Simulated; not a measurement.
A comparison from first-principles data. Bulk modulus and its pressure derivative give the pressure that a small compression needs; a soft, simple solid makes a sensitive pressure gauge, a stiff one a good anvil or seat.

MgO serves as the reference. Hydrostatic compression by 2 % of the volume (V₀/V = 1.0204), no change of phase.

Levels of theory: B₀, B₀′: r²SCAN, Birch–Murnaghan fit of energy against volume; volume per atom: r²SCAN, relaxed cell.

Model phases, started by placing the elements on a structure type or from a typed cell, with no claim that they are known: RuSi (CsCl type). Runs started from generated or typed cells of the structure named: TiB2; MgO; TiN; MoSi2; fcc Ag; fcc Cu. No claim is made that these are known or stable phases: TiSi (Pnma, oP8). Spin–orbit coupling is left out unless named.

Model: linear estimate = B₀ × compression; P = (B₀/B₀′)[(V₀/V)^B₀′ − 1]; modulus under load = B₀ + B₀′P; relative pressure = P/P_ref.

```csv
crystal,B₀ (GPa),B₀′,V (Å³/atom),measured B₀ (GPa),linear estimate (GPa),Murnaghan pressure (GPa),modulus there (GPa),pressure (relative)
TiB2 (P6/mmm),257,3.9,8.51,–,5.1,5.400,278,1.54
"MgO (rock salt), reference",167,4.1,9.29,170,3.3,3.516,181,1.00
TiN (rock salt),296,4.2,9.48,288,5.9,6.238,322,1.77
"TiSi (Pnma, oP8)",154,4.1,14.74,–,3.1,5.511,177,1.57
MoSi2 (I4/mmm),217,4.5,13.36,–,4.3,4.588,238,1.30
fcc Ag,102,5.8,17.29,110,2.0,2.185,115,0.62
RuSi (CsCl type),280,4.7,12.36,–,5.6,5.932,308,1.69
fcc Cu,163,5.1,11.44,144,3.3,3.467,181,0.99
```

### Question
In one row the value of «Murnaghan pressure (GPa)» was worked out wrongly and carried along the row. Which row, and what follows once it is corrected?

### Answer
The row of TiSi (Pnma, oP8) shows 5.511. From its own inputs, P = (154/4.1) × (1.0204^4.1 − 1) = 3.242 GPa. Carried on: modulus there: 154 + 4.1 × 3.242 = 167 GPa; relative pressure: 3.242/3.516 = 0.92. The other rows agree with the rules.

With the correction: In order of relative pressure, highest first: TiN (1.77 ± 0.16) ≈ RuSi (CsCl type) (1.69 ± 0.15) ≈ TiB2 (1.54 ± 0.14), MoSi2 (1.30 ± 0.12), MgO (1.00 ± 0.090) ≈ fcc Cu (0.99 ± 0.089) ≈ TiSi (Pnma, oP8) (0.92 ± 0.083), fcc Ag (0.62 ± 0.056). The ± follows from allowances picked for this note (B₀ 9 %, the scatter of the misses shown about their mean, B₀′ 0.4), carried to first order and added in quadrature, each row's own inputs moving alone; ≈ joins neighbours closer than their two ± added in quadrature.

B₀, computed minus measured: MgO −2 %, TiN +3 %, fcc Ag −7 %, fcc Cu +13 %. With the measured B₀ in place of the computed one, relative pressure becomes TiN 1.70, MgO 1.00, fcc Cu 0.86, fcc Ag 0.66, the same order as before. The measured values are not all on one basis (see the sources).

B₀′ is the least certain number of such a fit, often by half a unit. Where several phases of a formula are at hand, those over 0.1 eV/atom above the lowest were not drawn (by r²SCAN where it compared them, else by the largest value; a layered or molecular lowest phase counts only with a dispersion term); other phases could lie lower still. Rows were sampled with a lean to familiar crystals, related or not, whatever their agreement with measurement; tables with many equal figures were not kept. Limits of the draw: no layered crystals, B₀′ of 2 to 8; no unfamiliar magnets, and cubic perovskites only if shown or known to be stable. As a rule kept out of such tables: 4f compounds, open-shell compounds run without a Hubbard term, cells found unstable in the tests at hand, cells close to a higher symmetry, and runs set to a pressure or over 12 % in volume from the crystal's fullest run. A dash marks a value that is not given here.

A measured value of the kinds listed is shown where the reference table holds a checked lead value of that kind for the structure, not marked there as doubtful, approximate or recalled, whatever its agreement with ours; values from the Materials Project, the COD, web pages and sources after 2024 are not used, and direct gaps only where our runs find the gap direct. Sources of the measured entries: MgO B₀ (static lattice; 0 K value with the zero-point phonon effect removed), fcc Cu B₀ (static lattice; 0 K value with the zero-point phonon effect removed), as given in Mejia-Rodriguez et al. 2018, arXiv:1807.09216. TiN B₀ (temperature not stated), as given in Krasnenko et al. 2013, arXiv:1306.3139. fcc Ag B₀ (static lattice; corrected for temperature and zero-point phonon effects), as given in Levämäki et al. 2014, arXiv:1402.3671. Differences from them hold thermal and zero-point effects unless the basis says static lattice.
